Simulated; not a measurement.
**MgHO (doublet): wave-function methods side by side at scale of all distances = 1.000, 6-31G**

Aim: climb from Hartree-Fock through coupled cluster and multireference methods for MgHO (doublet) at one geometry and basis, and see what each rung misses.

The runs use an electronic-structure code, Gaussian basis; 6-31G, core rule «outside noble gas», up to 6 orbitals frozen.

To be run: UHF; CCSD(T) on ROHF; CCSD(T) on UHF; BCCD(T) on ROHF; CISD; CCSDT(Q) on ROHF; CCSDT(Q) on UHF; CISDTQ; CCSDTQ on ROHF; CASSCF and MRCISD+Q, 3 electrons in 3 orbitals; CASSCF and NEVPT2, 3 electrons in 3 orbitals; Full CI.

28 further runs of the same task are left out: 8 for a known fault of the program, 20 that didn't finish.

**1. The geometry**

The geometry derives from a PBE0/def2-TZVP stationary point (not a proven minimum). All distances are scaled together.

3 atoms, charge 0, spin multiplicity 2.

Atoms are counted from 1 here; the program's logs count them from 0.

Bond lengths: O1–Mg2 1.768 Å, O1–H3 0.948 Å. Angles: Mg2–O1–H3 180.0°.

In the tables R marks a restricted open-shell determinant and U an unrestricted one; 'pair' is the active space of 3 electrons in 3 orbitals; energies count from the table's Hartree-Fock row.

**2. UHF**

in.yaml reads:

```yaml
crystal:
  periodic: [false, false, false]
  atoms:
    - {symbol: O, position_ang: [0.000000, 0.000000, 0.273500]}
    - {symbol: Mg, position_ang: [0.000000, 0.000000, -1.494800]}
    - {symbol: H, position_ang: [0.000000, 0.000000, 1.221300]}
basis:
  gaussian: {orbitals: 6-31G}
magnetization: {spin_polarized: true, initial_magnetization: 1}
hamiltonian: {xc: hf}
output: {orbitals: {seedname: orbitals}}
```

Launch:

```bash
> dft run in.yaml --threads 1 --pin off --events-out ev --progress --plain --max-ram 2393MiB
```

Standard output:

```text
Functional definition: HF
  name "HF"
  cite "Fock, Z. Phys. 61, 126 (1930) doi:10.1007/BF01340294"
  parent pbe
  exchange = exact_x
  correlation = 0
244 factors; integrals over basis functions are off by at most 3.3e-4 eV
mean field evaluation 1: about -7480.6630 eV, gradient 2.8e1 eV
mean field evaluation 2: about -7480.6788 eV, gradient 2.8e1 eV
mean field evaluation 4: about -7484.2046 eV, gradient 1.8e0 eV
mean field evaluation 8: about -7484.2845 eV, gradient 1.1e-3 eV
mean field -7484.28449565 eV, -275.0423821849 hartree, gradient 3.7e-5 eV, S^2 0.751345; 0 other end points of the search recorded, 0 dependent functions left out
reference -7484.28449565 eV, -275.0423821849 hartree; 11, 10 occupied and 13, 14 virtual orbitals, 244 factors
Total energy: -7484.28449565 eV, -275.0423821849 hartree
```

Wall time 0.72 s (1 thread of Arm Neoverse V1, shared host).

From the report: ⟨S²⟩ of the determinant 0.751 (pure doublet: 0.75).

**3. CCSD(T) on ROHF**

Edit in.yaml of step 2 so:

```diff
@@ -8,4 +8,4 @@
   gaussian: {orbitals: 6-31G}
-magnetization: {spin_polarized: true, initial_magnetization: 1}
-hamiltonian: {xc: hf}
-output: {orbitals: {seedname: orbitals}}
+magnetization: {spin_polarized: false, initial_magnetization: 1}
+correlation: {method: ccsd_t, electrons: outside_noble_gas}
+output: {forces: true}
```

The command is unchanged.

Standard output (excerpt; [...] marks lines left out):

```text
Functional definition: HF
  name "HF"
  cite "Fock, Z. Phys. 61, 126 (1930) doi:10.1007/BF01340294"
  parent pbe
[...]
244 factors; integrals over basis functions are off by at most 3.3e-4 eV
[...]
mean field -7484.27872388 eV, -275.0421700763 hartree, gradient 4.4e-6 eV, S^2 0.750000; 3 other end points of the search recorded, 0 dependent functions left out
[...]
6 core orbitals not correlated: weight in the atoms' cores, before any rotation towards them, 1.000 or more for the frozen orbitals, at most 0.000 for the correlated occupied ones
reference -7484.27872388 eV, -275.0421700763 hartree; 5, 4 occupied and 13, 14 virtual orbitals, 244 factors
second order -3.64003909 eV of doubles, -0.00277682 eV of singles
cycle   1  -3.57272258 eV  change    7.0e-2 eV  update   7.5e-2
[...]
cycle  12  -3.75025304 eV  change   -1.3e-6 eV  update   9.1e-7
perturbative correction -0.05211997 eV, -0.0019153736 hartree
[...]
Total energy: -7488.08109689 eV, -275.1819047070 hartree
Atom 0 at     0.000000     0.000000     0.273500 Å, force    -0.000000     0.000000    -0.540361 eV/Å
Atom 1 at     0.000000     0.000000    -1.494800 Å, force    -0.000000    -0.000000    -0.142472 eV/Å
Atom 2 at     0.000000     0.000000     1.221300 Å, force     0.000000     0.000000     0.682833 eV/Å
Dipole moment:     0.000000    -0.000000    -0.080208 e Å
```

It took 0.6 s on 1 thread of Arm Neoverse V1, shared host.

From the report: correlation -3.8024 eV; T1 0.025; largest double amplitude 0.05.

**4. CCSD(T) on UHF**

Edit in.yaml of step 3 so:

```diff
@@ -8,3 +8,3 @@
   gaussian: {orbitals: 6-31G}
-magnetization: {spin_polarized: false, initial_magnetization: 1}
+magnetization: {spin_polarized: true, initial_magnetization: 1}
 correlation: {method: ccsd_t, electrons: outside_noble_gas}
```

Same command.

Standard output (excerpt; [...] marks lines left out):

```text
Functional definition: HF
  name "HF"
  cite "Fock, Z. Phys. 61, 126 (1930) doi:10.1007/BF01340294"
  parent pbe
[...]
244 factors; integrals over basis functions are off by at most 3.3e-4 eV
[...]
mean field -7484.28449565 eV, -275.0423821849 hartree, gradient 1.7e-6 eV, S^2 0.751345; 3 other end points of the search recorded, 0 dependent functions left out
6 core orbitals not correlated: weight in the atoms' cores, before any rotation towards them, 1.000 or more for the frozen orbitals, at most 0.000 for the correlated occupied ones
reference -7484.28449565 eV, -275.0423821849 hartree; 5, 4 occupied and 13, 14 virtual orbitals, 244 factors
second order -3.64312694 eV of doubles, -0.00000000 eV of singles
cycle   1  -3.56950093 eV  change    7.4e-2 eV  update   7.5e-2
[...]
cycle  12  -3.74460653 eV  change   -1.9e-6 eV  update   1.8e-6
perturbative correction -0.05266004 eV, -0.0019352207 hartree
[...]
Total energy: -7488.08176222 eV, -275.1819291574 hartree
Atom 0 at     0.000000     0.000000     0.273500 Å, force    -0.000000    -0.000000    -0.540217 eV/Å
Atom 1 at     0.000000     0.000000    -1.494800 Å, force     0.000000     0.000000    -0.142817 eV/Å
Atom 2 at     0.000000     0.000000     1.221300 Å, force     0.000000    -0.000000     0.683033 eV/Å
Dipole moment:    -0.000000     0.000000    -0.080399 e Å
```

Wall time 0.75 s (1 thread of Arm Neoverse V1, shared host).

From the report: ⟨S²⟩ of the determinant 0.751 (pure doublet: 0.75); correlation -3.7973 eV; T1 0.023; largest double amplitude 0.05.

**5. BCCD(T) on ROHF**

Edit in.yaml of step 4 so:

```diff
@@ -8,4 +8,3 @@
   gaussian: {orbitals: 6-31G}
-magnetization: {spin_polarized: true, initial_magnetization: 1}
-correlation: {method: ccsd_t, electrons: outside_noble_gas}
-output: {forces: true}
+magnetization: {spin_polarized: false, initial_magnetization: 1}
+correlation: {method: bccd_t, electrons: outside_noble_gas}
```

Launched as before.

Standard output (excerpt; [...] marks lines left out):

```text
Functional definition: HF
  name "HF"
  cite "Fock, Z. Phys. 61, 126 (1930) doi:10.1007/BF01340294"
  parent pbe
[...]
244 factors; integrals over basis functions are off by at most 3.3e-4 eV
[...]
mean field -7484.27872388 eV, -275.0421700763 hartree, gradient 4.4e-6 eV, S^2 0.750000; 3 other end points of the search recorded, 0 dependent functions left out
[...]
6 core orbitals not correlated: weight in the atoms' cores, before any rotation towards them, 1.000 or more for the frozen orbitals, at most 0.000 for the correlated occupied ones
reference -7484.27872388 eV, -275.0421700763 hartree; 5, 4 occupied and 13, 14 virtual orbitals, 244 factors
second order -3.64003909 eV of doubles, -0.00277682 eV of singles
cycle   1  -3.57441865 eV  change    6.8e-2 eV  update   7.5e-2
[...]
cycle  11  -3.72776178 eV  change    6.3e-7 eV  update   5.3e-6
perturbative correction -0.07705563 eV, -0.0028317421 hartree
Total energy: -7488.08354129 eV, -275.1819945370 hartree
```

Run time: 0.6 s. Hardware: 1 thread of Arm Neoverse V1, shared host.

From the report: correlation -3.8048 eV; largest double amplitude 0.05.

**6. CISD**

Edit in.yaml of step 5 so:

```diff
@@ -9,2 +9,2 @@
 magnetization: {spin_polarized: false, initial_magnetization: 1}
-correlation: {method: bccd_t, electrons: outside_noble_gas}
+correlation: {active_space: {ras: {orbitals: [4, 1, 13], electrons: 9, max_holes: 2, max_particles: 2}, fixed_orbitals: true}}
```

The command is unchanged.

Standard output:

```text
Functional definition: HF
  name "HF"
  cite "Fock, Z. Phys. 61, 126 (1930) doi:10.1007/BF01340294"
  parent pbe
  exchange = exact_x
  correlation = 0
244 factors; integrals over basis functions are off by at most 3.3e-4 eV
mean field evaluation 1: about -7480.6961 eV, gradient 4.0e1 eV
mean field evaluation 2: about -7480.7112 eV, gradient 4.0e1 eV
mean field evaluation 4: about -7484.2567 eV, gradient 1.3e0 eV
mean field evaluation 8: about -7484.2787 eV, gradient 6.5e-4 eV
mean field evaluation 16: about -7480.7948 eV, gradient 2.3e0 eV
mean field -7484.27872388 eV, -275.0421700763 hartree, gradient 4.4e-6 eV, S^2 0.750000; 3 other end points of the search recorded, 0 dependent functions left out
reference -7484.27872388 eV, -275.0421700763 hartree; 11, 10 occupied and 13, 14 virtual orbitals, 244 factors
state -7487.85764215 eV, -275.1736928968 hartree
Total energy: -7487.85764215 eV, -275.1736928968 hartree
```

It took 0.69 s on 1 thread of Arm Neoverse V1, shared host.

From the report: 2,084 determinants.

**7. CCSDT(Q) on ROHF**

Edit in.yaml of step 6 so:

```diff
@@ -9,2 +9,2 @@
 magnetization: {spin_polarized: false, initial_magnetization: 1}
-correlation: {active_space: {ras: {orbitals: [4, 1, 13], electrons: 9, max_holes: 2, max_particles: 2}, fixed_orbitals: true}}
+correlation: {method: ccsdt_q, electrons: outside_noble_gas}
```

Same command.

Standard output (excerpt; [...] marks lines left out):

```text
Functional definition: HF
  name "HF"
  cite "Fock, Z. Phys. 61, 126 (1930) doi:10.1007/BF01340294"
  parent pbe
[...]
438 factors; integrals over basis functions are off by at most 1.2e-7 eV
[...]
mean field -7484.27877580 eV, -275.0421719843 hartree, gradient 4.3e-6 eV, S^2 0.750000; 3 other end points of the search recorded, 0 dependent functions left out
[...]
6 core orbitals not correlated: weight in the atoms' cores, before any rotation towards them, 1.000 or more for the frozen orbitals, at most 0.000 for the correlated occupied ones
reference -7484.27877580 eV, -275.0421719843 hartree; 5, 4 occupied and 13, 14 virtual orbitals, 438 factors
second order -3.64011029 eV of doubles, -0.00277686 eV of singles
cycle   1  -3.57277497 eV  change    7.0e-2 eV  update   7.9e-2
[...]
cycle  17  -3.80937278 eV  change   -6.9e-8 eV  update   4.9e-7
perturbative correction -0.01346151 eV, -0.0004947014 hartree
Total energy: -7488.10161009 eV, -275.1826585533 hartree
```

It took 3.5 s on 1 thread of Arm Neoverse V1, shared host.

From the report: correlation -3.8228 eV; T1 0.023; largest double amplitude 0.05.

**8. CCSDT(Q) on UHF**

Edit in.yaml of step 7 so:

```diff
@@ -8,3 +8,3 @@
   gaussian: {orbitals: 6-31G}
-magnetization: {spin_polarized: false, initial_magnetization: 1}
+magnetization: {spin_polarized: true, initial_magnetization: 1}
 correlation: {method: ccsdt_q, electrons: outside_noble_gas}
```

Launched as before.

Standard output (excerpt; [...] marks lines left out):

```text
Functional definition: HF
  name "HF"
  cite "Fock, Z. Phys. 61, 126 (1930) doi:10.1007/BF01340294"
  parent pbe
[...]
438 factors; integrals over basis functions are off by at most 1.2e-7 eV
[...]
mean field -7484.28454770 eV, -275.0423840978 hartree, gradient 1.7e-6 eV, S^2 0.751345; 3 other end points of the search recorded, 0 dependent functions left out
6 core orbitals not correlated: weight in the atoms' cores, before any rotation towards them, 1.000 or more for the frozen orbitals, at most 0.000 for the correlated occupied ones
reference -7484.28454770 eV, -275.0423840978 hartree; 5, 4 occupied and 13, 14 virtual orbitals, 438 factors
second order -3.64319818 eV of doubles, -0.00000000 eV of singles
cycle   1  -3.56955317 eV  change    7.4e-2 eV  update   7.9e-2
[...]
cycle  17  -3.80408455 eV  change   -1.8e-7 eV  update   5.1e-7
perturbative correction -0.01579004 eV, -0.0005802731 hartree
Total energy: -7488.10442229 eV, -275.1827618996 hartree
```

It took 3.2 s on 1 thread of Arm Neoverse V1, shared host.

From the report: ⟨S²⟩ of the determinant 0.751 (pure doublet: 0.75); correlation -3.8199 eV; T1 0.022; largest double amplitude 0.05.

[end of part 1 of 2]
